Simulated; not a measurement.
# AlF− (quartet): SPW92, PBE, r2SCAN, PBE0, B3LYP, wB97M-V, HSE06 over vertical spin and charge gaps, aug-cc-pVDZ

Aim: run AlF− (quartet) with these functionals over vertical spin and charge gaps, and hold them against the top wave-function level at the same points.

Program: an electronic-structure code, Gaussian basis. Level of theory: aug-cc-pVDZ, all electrons in the functionals. These are calculated values, not measurements.

The runs, in order: SPW92, PBE, r2SCAN, PBE0, B3LYP, wB97M-V, HSE06, at charge -1, quartet; charge -1, doublet; charge -1, sextet; charge 0, triplet; charge 0, quintet (not every functional at every point).

24 further runs of the same task are left out: 9 for a known fault of the program, 5 that didn't finish, 10 set aside as unsound or not needed.

## Step 1: What is computed

The geometry is a PBE0/def2-TZVPD stationary point (not a proven minimum).

2 atoms, charge -1, spin multiplicity 4.

Atoms are counted from 1 here; the program's logs count them from 0.

Bond lengths: Al1–F2 1.719 Å.

Coordinates:

| atom | x (Å) | y (Å) | z (Å) |
| --- | --- | --- | --- |
| Al1 | 0.0000 | 0.0000 | 0.0000 |
| F2 | 0.0000 | 0.0000 | 1.7190 |

No dispersion term is added; wB97M-V holds VV10 nonlocal correlation. B3LYP takes the VWN-RPA correlation. HSE06 is the plane-wave form.

The geometry shown and the zero of energy belong to the point charge -1, quartet. The yardstick, UCCSDT(Q), and other wave-function levels (R restricted, U unrestricted, valence and pair active spaces) come from earlier runs.

## Step 2: SPW92, charge -1, quartet

Input file in.yaml:

```yaml
crystal:
  periodic: [false, false, false]
  atoms:
    - {symbol: Al, position_ang: [0.000000, 0.000000, 0.000000]}
    - {symbol: F, position_ang: [0.000000, 0.000000, 1.719000]}
basis:
  gaussian: {orbitals: aug-cc-pVDZ}
total_charge: -1
magnetization: {spin_polarized: true, initial_magnetization: 3}
hamiltonian: {xc: {name: SPW92}}
```

Launch:

```bash
$ dft run in.yaml --threads 1 --pin off --events-out ev --progress --plain --max-ram 2393MiB
```

The program printed (excerpt; [...] marks lines left out):

```text
Functional definition: SPW92
  name "SPW92"
  cite "Dirac, Proc. Camb. Phil. Soc. 26, 376 (1930) doi:10.1017/S0305004100016108"
  cite "Slater, Phys. Rev. 81, 385 (1951) doi:10.1103/PhysRev.81.385"
  cite "Perdew & Wang, Phys. Rev. B 45, 13244 (1992) doi:10.1103/PhysRevB.45.13244"
[...]
502 factors; their error is unknown
[...]
mean field -9267.09226998 eV, -340.5593594611 hartree, gradient 9.0e-6 eV, S^2 3.750780; 5 other end points of the search recorded, 0 dependent functions left out
reference -9267.09229917 eV, -340.5593605337 hartree; 13, 10 occupied and 37, 40 virtual orbitals, 502 factors
Total energy: -9267.09229917 eV, -340.5593605337 hartree
```

It took 0.84 s on 1 thread of Arm Neoverse V2, shared host.

From the report: ⟨S²⟩ of the determinant 3.751 (pure quartet: 3.75).

## Step 3: SPW92, charge -1, sextet

in.yaml: that of step 2 with these lines changed.

```diff
@@ -8,3 +8,3 @@
 total_charge: -1
-magnetization: {spin_polarized: true, initial_magnetization: 3}
+magnetization: {spin_polarized: true, initial_magnetization: 5}
 hamiltonian: {xc: {name: SPW92}}
```

Same command.

The program printed (excerpt; [...] marks lines left out):

```text
Functional definition: SPW92
  name "SPW92"
  cite "Dirac, Proc. Camb. Phil. Soc. 26, 376 (1930) doi:10.1017/S0305004100016108"
  cite "Slater, Phys. Rev. 81, 385 (1951) doi:10.1103/PhysRev.81.385"
  cite "Perdew & Wang, Phys. Rev. B 45, 13244 (1992) doi:10.1103/PhysRevB.45.13244"
[...]
502 factors; their error is unknown
[...]
mean field -9257.83521092 eV, -340.2191688153 hartree, gradient 8.4e-6 eV, S^2 8.750790; 8 other end points of the search recorded, 0 dependent functions left out
reference -9257.83523662 eV, -340.2191697596 hartree; 14, 9 occupied and 36, 41 virtual orbitals, 502 factors
Total energy: -9257.83523662 eV, -340.2191697596 hartree
```

It took 1.8 s on 1 thread of Arm Neoverse V2, shared host.

From the report: ⟨S²⟩ of the determinant 8.751 (pure sextet: 8.75).

From charge -1, quartet: +9.257 eV.

## Step 4: PBE, charge -1, quartet

in.yaml: that of step 3 with these lines changed.

```diff
@@ -8,3 +8,4 @@
 total_charge: -1
-magnetization: {spin_polarized: true, initial_magnetization: 5}
-hamiltonian: {xc: {name: SPW92}}
+magnetization: {spin_polarized: true, initial_magnetization: 3}
+hamiltonian: {xc: {name: PBE}}
+output: {orbitals: {seedname: orbitals}}
```

The command is unchanged.

The program printed (excerpt; [...] marks lines left out):

```text
Functional definition: PBE
  name "PBE"
  cite "Perdew, Burke & Ernzerhof, Phys. Rev. Lett. 77, 3865 (1996) doi:10.1103/PhysRevLett.77.3865"
  parent pbe
[...]
502 factors; their error is unknown
[...]
mean field -9306.98863745 eV, -342.0255239227 hartree, gradient 1.3e-5 eV, S^2 3.750624; 5 other end points of the search recorded, 0 dependent functions left out
reference -9306.98867556 eV, -342.0255253234 hartree; 13, 10 occupied and 37, 40 virtual orbitals, 502 factors
Total energy: -9306.98867556 eV, -342.0255253234 hartree
```

Run time: 1.9 s. Hardware: 1 thread of Arm Neoverse V2, shared host.

From the report: ⟨S²⟩ of the determinant 3.751 (pure quartet: 3.75).

## Step 5: PBE, charge -1, doublet

in.yaml: that of step 4 with these lines changed.

```diff
@@ -8,3 +8,3 @@
 total_charge: -1
-magnetization: {spin_polarized: true, initial_magnetization: 3}
+magnetization: {spin_polarized: true, initial_magnetization: 1}
 hamiltonian: {xc: {name: PBE}}
```

The command is unchanged.

The program printed (excerpt; [...] marks lines left out):

```text
Functional definition: PBE
  name "PBE"
  cite "Perdew, Burke & Ernzerhof, Phys. Rev. Lett. 77, 3865 (1996) doi:10.1103/PhysRevLett.77.3865"
  parent pbe
[...]
502 factors; their error is unknown
[...]
mean field -9309.50318558 eV, -342.1179318621 hartree, gradient 2.2e-5 eV, S^2 0.752985; 8 other end points of the search recorded, 0 dependent functions left out
reference -9309.50322457 eV, -342.1179332949 hartree; 12, 11 occupied and 38, 39 virtual orbitals, 502 factors
Total energy: -9309.50322457 eV, -342.1179332949 hartree
```

It took 3.3 s on 1 thread of Arm Neoverse V2, shared host.

From the report: ⟨S²⟩ of the determinant 0.753 (pure doublet: 0.75).

From charge -1, quartet: -2.515 eV.

## Step 6: PBE, charge -1, sextet

in.yaml: that of step 5 with these lines changed.

```diff
@@ -8,3 +8,3 @@
 total_charge: -1
-magnetization: {spin_polarized: true, initial_magnetization: 1}
+magnetization: {spin_polarized: true, initial_magnetization: 5}
 hamiltonian: {xc: {name: PBE}}
```

Launched as before.

The program printed (excerpt; [...] marks lines left out):

```text
Functional definition: PBE
  name "PBE"
  cite "Perdew, Burke & Ernzerhof, Phys. Rev. Lett. 77, 3865 (1996) doi:10.1103/PhysRevLett.77.3865"
  parent pbe
[...]
502 factors; their error is unknown
[...]
mean field -9298.09952289 eV, -341.6988549880 hartree, gradient 9.9e-6 eV, S^2 8.751025; 13 other end points of the search recorded, 0 dependent functions left out
reference -9298.09955617 eV, -341.6988562109 hartree; 14, 9 occupied and 36, 41 virtual orbitals, 502 factors
Total energy: -9298.09955617 eV, -341.6988562109 hartree
```

Run time: 6 s. Hardware: 1 thread of Arm Neoverse V2, shared host.

From the report: ⟨S²⟩ of the determinant 8.751 (pure sextet: 8.75).

From charge -1, quartet: +8.889 eV.

## Step 7: PBE, charge 0, triplet

in.yaml: that of step 6 with these lines changed.

```diff
@@ -7,4 +7,3 @@
   gaussian: {orbitals: aug-cc-pVDZ}
-total_charge: -1
-magnetization: {spin_polarized: true, initial_magnetization: 5}
+magnetization: {spin_polarized: true, initial_magnetization: 2}
 hamiltonian: {xc: {name: PBE}}
```

Same command.

The program printed (excerpt; [...] marks lines left out):

```text
Functional definition: PBE
  name "PBE"
  cite "Perdew, Burke & Ernzerhof, Phys. Rev. Lett. 77, 3865 (1996) doi:10.1103/PhysRevLett.77.3865"
  parent pbe
[...]
502 factors; their error is unknown
[...]
mean field -9306.20528003 eV, -341.9967360685 hartree, gradient 5.2e-5 eV, S^2 2.000897; 1 other end points of the search recorded, 0 dependent functions left out
reference -9306.20534368 eV, -341.9967384077 hartree; 12, 10 occupied and 38, 40 virtual orbitals, 502 factors
Total energy: -9306.20534368 eV, -341.9967384077 hartree
```

Run time: 1.1 s. Hardware: 1 thread of Arm Neoverse V2, shared host.

From the report: ⟨S²⟩ of the determinant 2.001 (pure triplet: 2.00).

From charge -1, quartet: +0.783 eV.

## Step 8: PBE, charge 0, quintet

in.yaml: that of step 7 with these lines changed.

```diff
@@ -7,3 +7,3 @@
   gaussian: {orbitals: aug-cc-pVDZ}
-magnetization: {spin_polarized: true, initial_magnetization: 2}
+magnetization: {spin_polarized: true, initial_magnetization: 4}
 hamiltonian: {xc: {name: PBE}}
```

The command is unchanged.

The program printed (excerpt; [...] marks lines left out):

```text
Functional definition: PBE
  name "PBE"
  cite "Perdew, Burke & Ernzerhof, Phys. Rev. Lett. 77, 3865 (1996) doi:10.1103/PhysRevLett.77.3865"
  parent pbe
[...]
502 factors; their error is unknown
[...]
mean field -9298.01160559 eV, -341.6956240868 hartree, gradient 3.3e-5 eV, S^2 6.001134; 3 other end points of the search recorded, 0 dependent functions left out
reference -9298.01168054 eV, -341.6956268410 hartree; 13, 9 occupied and 37, 41 virtual orbitals, 502 factors
Total energy: -9298.01168054 eV, -341.6956268410 hartree
```

It took 1.1 s on 1 thread of Arm Neoverse V2, shared host.

From the report: ⟨S²⟩ of the determinant 6.001 (pure quintet: 6.00).

From charge -1, quartet: +8.977 eV.

## Step 9: r2SCAN, charge -1, quartet

Input file in.yaml:

```yaml
crystal:
  periodic: [false, false, false]
  atoms:
    - {symbol: Al, position_ang: [0.000000, 0.000000, 0.000000]}
    - {symbol: F, position_ang: [0.000000, 0.000000, 1.719000]}
basis:
  gaussian: {orbitals: aug-cc-pVDZ}
total_charge: -1
magnetization: {spin_polarized: true, initial_magnetization: 3}
hamiltonian: {xc: {name: r2SCAN}}
output: {forces: true}
```

Same command.

The program printed (excerpt; [...] marks lines left out):

```text
Functional definition: r2SCAN
  name "r2SCAN"
  cite "Furness, Kaplan, Ning, Perdew & Sun, J. Phys. Chem. Lett. 11, 8208 (2020) doi:10.1021/acs.jpclett.0c02405"
  cite "Furness, Kaplan, Ning, Perdew & Sun, J. Phys. Chem. Lett. 11, 9248 (2020) doi:10.1021/acs.jpclett.0c03077"
  parent r2scan
[...]
502 factors; their error is unknown
[...]
mean field -9311.54790690 eV, -342.1930739846 hartree, gradient 1.2e-5 eV, S^2 3.751148; 5 other end points of the search recorded, 0 dependent functions left out
[...]
reference -9311.54798002 eV, -342.1930766718 hartree; 13, 10 occupied and 37, 40 virtual orbitals, 502 factors
Total energy: -9311.54798002 eV, -342.1930766718 hartree
Atom 0 at     0.000000     0.000000     0.000000 Å, force    -0.000000     0.000000    -0.379137 eV/Å
Atom 1 at     0.000000     0.000000     1.719000 Å, force     0.000000    -0.000000     0.379137 eV/Å
Dipole moment:     0.000000     0.000000     0.510658 e Å
```

Wall time 5.5 s (1 thread of Arm Neoverse V2, shared host).

From the report: ⟨S²⟩ of the determinant 3.751 (pure quartet: 3.75).

## Step 10: r2SCAN, charge -1, doublet

in.yaml: that of step 9 with these lines changed.

```diff
@@ -8,4 +8,3 @@
 total_charge: -1
-magnetization: {spin_polarized: true, initial_magnetization: 3}
+magnetization: {spin_polarized: true, initial_magnetization: 1}
 hamiltonian: {xc: {name: r2SCAN}}
-output: {forces: true}
```

The command is unchanged.

The program printed (excerpt; [...] marks lines left out):

```text
Functional definition: r2SCAN
  name "r2SCAN"
  cite "Furness, Kaplan, Ning, Perdew & Sun, J. Phys. Chem. Lett. 11, 8208 (2020) doi:10.1021/acs.jpclett.0c02405"
  cite "Furness, Kaplan, Ning, Perdew & Sun, J. Phys. Chem. Lett. 11, 9248 (2020) doi:10.1021/acs.jpclett.0c03077"
  parent r2scan
[...]
502 factors; their error is unknown
[...]
mean field -9313.78144267 eV, -342.2751549105 hartree, gradient 3.9e-5 eV, S^2 0.756871; 9 other end points of the search recorded, 0 dependent functions left out
reference -9313.78152144 eV, -342.2751578052 hartree; 12, 11 occupied and 38, 39 virtual orbitals, 502 factors
Total energy: -9313.78152144 eV, -342.2751578052 hartree
```

Wall time 9 s (1 thread of Arm Neoverse V2, shared host).

From the report: ⟨S²⟩ of the determinant 0.757 (pure doublet: 0.75).

From charge -1, quartet: -2.234 eV.

## Step 11: r2SCAN, charge -1, sextet

in.yaml: that of step 10 with these lines changed.

```diff
@@ -8,3 +8,3 @@
 total_charge: -1
-magnetization: {spin_polarized: true, initial_magnetization: 1}
+magnetization: {spin_polarized: true, initial_magnetization: 5}
 hamiltonian: {xc: {name: r2SCAN}}
```

Same command.

The program printed (excerpt; [...] marks lines left out):

```text
Functional definition: r2SCAN
  name "r2SCAN"
  cite "Furness, Kaplan, Ning, Perdew & Sun, J. Phys. Chem. Lett. 11, 8208 (2020) doi:10.1021/acs.jpclett.0c02405"
  cite "Furness, Kaplan, Ning, Perdew & Sun, J. Phys. Chem. Lett. 11, 9248 (2020) doi:10.1021/acs.jpclett.0c03077"
  parent r2scan
[...]
502 factors; their error is unknown
[...]
mean field -9302.86188535 eV, -341.8738685803 hartree, gradient 2.0e-5 eV, S^2 8.752382; 11 other end points of the search recorded, 0 dependent functions left out
reference -9302.86195367 eV, -341.8738710910 hartree; 14, 9 occupied and 36, 41 virtual orbitals, 502 factors
Total energy: -9302.86195367 eV, -341.8738710910 hartree
```

Run time: 11 s. Hardware: 1 thread of Arm Neoverse V2, shared host.

From the report: ⟨S²⟩ of the determinant 8.752 (pure sextet: 8.75).

From charge -1, quartet: +8.686 eV.

## Step 12: r2SCAN, charge 0, triplet

in.yaml: that of step 11 with these lines changed.

```diff
@@ -7,4 +7,3 @@
   gaussian: {orbitals: aug-cc-pVDZ}
-total_charge: -1
-magnetization: {spin_polarized: true, initial_magnetization: 5}
+magnetization: {spin_polarized: true, initial_magnetization: 2}
 hamiltonian: {xc: {name: r2SCAN}}
```

Launched as before.

The program printed (excerpt; [...] marks lines left out):

```text
Functional definition: r2SCAN
  name "r2SCAN"
  cite "Furness, Kaplan, Ning, Perdew & Sun, J. Phys. Chem. Lett. 11, 8208 (2020) doi:10.1021/acs.jpclett.0c02405"
  cite "Furness, Kaplan, Ning, Perdew & Sun, J. Phys. Chem. Lett. 11, 9248 (2020) doi:10.1021/acs.jpclett.0c03077"
  parent r2scan
[...]
502 factors; their error is unknown
[...]
mean field -9310.70459072 eV, -342.1620826868 hartree, gradient 5.5e-5 eV, S^2 2.001448; 1 other end points of the search recorded, 0 dependent functions left out
reference -9310.70461169 eV, -342.1620834574 hartree; 12, 10 occupied and 38, 40 virtual orbitals, 502 factors
Total energy: -9310.70461169 eV, -342.1620834574 hartree
```

It took 2.4 s on 1 thread of Arm Neoverse V2, shared host.

From the report: ⟨S²⟩ of the determinant 2.001 (pure triplet: 2.00).

From charge -1, quartet: +0.843 eV.

## Step 13: r2SCAN, charge 0, quintet

in.yaml: that of step 12 with these lines changed.

```diff
@@ -7,3 +7,3 @@
   gaussian: {orbitals: aug-cc-pVDZ}
-magnetization: {spin_polarized: true, initial_magnetization: 2}
+magnetization: {spin_polarized: true, initial_magnetization: 4}
 hamiltonian: {xc: {name: r2SCAN}}
```

Same command.

The program printed (excerpt; [...] marks lines left out):

```text
Functional definition: r2SCAN
  name "r2SCAN"
  cite "Furness, Kaplan, Ning, Perdew & Sun, J. Phys. Chem. Lett. 11, 8208 (2020) doi:10.1021/acs.jpclett.0c02405"
  cite "Furness, Kaplan, Ning, Perdew & Sun, J. Phys. Chem. Lett. 11, 9248 (2020) doi:10.1021/acs.jpclett.0c03077"
  parent r2scan
[...]
502 factors; their error is unknown
[...]
mean field -9302.83827701 eV, -341.8730009897 hartree, gradient 1.5e-5 eV, S^2 6.002451; 1 other end points of the search recorded, 0 dependent functions left out
reference -9302.83830251 eV, -341.8730019271 hartree; 13, 9 occupied and 37, 41 virtual orbitals, 502 factors
Total energy: -9302.83830251 eV, -341.8730019271 hartree
```

It took 2.4 s on 1 thread of Arm Neoverse V2, shared host.

From the report: ⟨S²⟩ of the determinant 6.002 (pure quintet: 6.00).

From charge -1, quartet: +8.710 eV.

## Step 14: PBE0, charge -1, quartet

Input file in.yaml:

```yaml
crystal:
  periodic: [false, false, false]
  atoms:
    - {symbol: Al, position_ang: [0.000000, 0.000000, 0.000000]}
    - {symbol: F, position_ang: [0.000000, 0.000000, 1.719000]}
basis:
  gaussian: {orbitals: aug-cc-pVDZ}
total_charge: -1
magnetization: {spin_polarized: true, initial_magnetization: 3}
hamiltonian: {xc: {name: PBE0}}
output: {forces: true, orbitals: {seedname: orbitals}}
```

Launched as before.

The program printed (excerpt; [...] marks lines left out):

```text
Functional definition: PBE0
  name "PBE0"
  cite "Adamo & Barone, J. Chem. Phys. 110, 6158 (1999) doi:10.1063/1.478522"
  cite "Perdew, Burke & Ernzerhof, Phys. Rev. Lett. 77, 3865 (1996) doi:10.1103/PhysRevLett.77.3865"
  parent pbe
[...]
482 factors; integrals over basis functions are off by at most 6.1e-4 eV
[...]
mean field -9307.59043105 eV, -342.0476394295 hartree, gradient 6.6e-5 eV, S^2 3.750567; 1 other end points of the search recorded, 0 dependent functions left out
[...]
reference -9307.59046187 eV, -342.0476405622 hartree; 13, 10 occupied and 37, 40 virtual orbitals, 482 factors
Total energy: -9307.59046187 eV, -342.0476405622 hartree
Atom 0 at     0.000000     0.000000     0.000000 Å, force    -0.000000    -0.000000    -0.371197 eV/Å
Atom 1 at     0.000000     0.000000     1.719000 Å, force     0.000000     0.000000     0.371197 eV/Å
Dipole moment:     0.000000     0.000000     0.513988 e Å
```

It took 1.2 s on 1 thread of Arm Neoverse V2, shared host.

From the report: ⟨S²⟩ of the determinant 3.751 (pure quartet: 3.75).

## Step 15: PBE0, charge -1, doublet

in.yaml: that of step 14 with these lines changed.

```diff
@@ -8,4 +8,4 @@
 total_charge: -1
-magnetization: {spin_polarized: true, initial_magnetization: 3}
+magnetization: {spin_polarized: true, initial_magnetization: 1}
 hamiltonian: {xc: {name: PBE0}}
-output: {forces: true, orbitals: {seedname: orbitals}}
+output: {orbitals: {seedname: orbitals}}
```

The command is unchanged.

The program printed (excerpt; [...] marks lines left out):

```text
Functional definition: PBE0
  name "PBE0"
  cite "Adamo & Barone, J. Chem. Phys. 110, 6158 (1999) doi:10.1063/1.478522"
  cite "Perdew, Burke & Ernzerhof, Phys. Rev. Lett. 77, 3865 (1996) doi:10.1103/PhysRevLett.77.3865"
  parent pbe
[...]
482 factors; integrals over basis functions are off by at most 6.1e-4 eV
[...]
mean field -9310.02198480 eV, -342.1369973819 hartree, gradient 6.4e-6 eV, S^2 0.754801; 6 other end points of the search recorded, 0 dependent functions left out
reference -9310.02201560 eV, -342.1369985138 hartree; 12, 11 occupied and 38, 39 virtual orbitals, 482 factors
Total energy: -9310.02201560 eV, -342.1369985138 hartree
```

Run time: 3.4 s. Hardware: 1 thread of Arm Neoverse V2, shared host.

From the report: ⟨S²⟩ of the determinant 0.755 (pure doublet: 0.75).

From charge -1, quartet: -2.432 eV.

## Step 16: PBE0, charge -1, sextet

in.yaml: that of step 15 with these lines changed.

```diff
@@ -8,3 +8,3 @@
 total_charge: -1
-magnetization: {spin_polarized: true, initial_magnetization: 1}
+magnetization: {spin_polarized: true, initial_magnetization: 5}
 hamiltonian: {xc: {name: PBE0}}
```

Same command.

The program printed (excerpt; [...] marks lines left out):

```text
Functional definition: PBE0
  name "PBE0"
  cite "Adamo & Barone, J. Chem. Phys. 110, 6158 (1999) doi:10.1063/1.478522"
  cite "Perdew, Burke & Ernzerhof, Phys. Rev. Lett. 77, 3865 (1996) doi:10.1103/PhysRevLett.77.3865"
  parent pbe
[...]
482 factors; integrals over basis functions are off by at most 6.1e-4 eV
[...]
mean field -9298.97135605 eV, -341.7308942656 hartree, gradient 2.6e-5 eV, S^2 8.751514; 13 other end points of the search recorded, 0 dependent functions left out
reference -9298.97138133 eV, -341.7308951949 hartree; 14, 9 occupied and 36, 41 virtual orbitals, 482 factors
Total energy: -9298.97138133 eV, -341.7308951949 hartree
```

Wall time 7 s (1 thread of Arm Neoverse V2, shared host).

From the report: ⟨S²⟩ of the determinant 8.752 (pure sextet: 8.75).

From charge -1, quartet: +8.619 eV.

## Step 17: PBE0, charge 0, triplet

in.yaml: that of step 16 with these lines changed.

```diff
@@ -7,4 +7,3 @@
   gaussian: {orbitals: aug-cc-pVDZ}
-total_charge: -1
-magnetization: {spin_polarized: true, initial_magnetization: 5}
+magnetization: {spin_polarized: true, initial_magnetization: 2}
 hamiltonian: {xc: {name: PBE0}}
```

The command is unchanged.

The program printed (excerpt; [...] marks lines left out):

```text
Functional definition: PBE0
  name "PBE0"
  cite "Adamo & Barone, J. Chem. Phys. 110, 6158 (1999) doi:10.1063/1.478522"
  cite "Perdew, Burke & Ernzerhof, Phys. Rev. Lett. 77, 3865 (1996) doi:10.1103/PhysRevLett.77.3865"
  parent pbe
[...]
482 factors; integrals over basis functions are off by at most 6.1e-4 eV
[...]
mean field -9306.81282766 eV, -342.0190630321 hartree, gradient 3.6e-5 eV, S^2 2.000897; 0 other end points of the search recorded, 0 dependent functions left out
reference -9306.81286662 eV, -342.0190644641 hartree; 12, 10 occupied and 38, 40 virtual orbitals, 482 factors
Total energy: -9306.81286662 eV, -342.0190644641 hartree
```

It took 0.99 s on 1 thread of Arm Neoverse V2, shared host.

From the report: ⟨S²⟩ of the determinant 2.001 (pure triplet: 2.00).

From charge -1, quartet: +0.778 eV.

## Step 18: PBE0, charge 0, quintet

in.yaml: that of step 17 with these lines changed.

```diff
@@ -7,3 +7,3 @@
   gaussian: {orbitals: aug-cc-pVDZ}
-magnetization: {spin_polarized: true, initial_magnetization: 2}
+magnetization: {spin_polarized: true, initial_magnetization: 4}
 hamiltonian: {xc: {name: PBE0}}
```

Same command.

The program printed (excerpt; [...] marks lines left out):

```text
Functional definition: PBE0
  name "PBE0"
  cite "Adamo & Barone, J. Chem. Phys. 110, 6158 (1999) doi:10.1063/1.478522"
  cite "Perdew, Burke & Ernzerhof, Phys. Rev. Lett. 77, 3865 (1996) doi:10.1103/PhysRevLett.77.3865"
  parent pbe
[...]
482 factors; integrals over basis functions are off by at most 6.1e-4 eV
[...]
mean field -9298.97509496 eV, -341.7310316682 hartree, gradient 2.5e-5 eV, S^2 6.001614; 1 other end points of the search recorded, 0 dependent functions left out
reference -9298.97514159 eV, -341.7310333817 hartree; 13, 9 occupied and 37, 41 virtual orbitals, 482 factors
Total energy: -9298.97514159 eV, -341.7310333817 hartree
```

It took 1.1 s on 1 thread of Arm Neoverse V2, shared host.

From the report: ⟨S²⟩ of the determinant 6.002 (pure quintet: 6.00).

From charge -1, quartet: +8.615 eV.

[end of part 1 of 2]
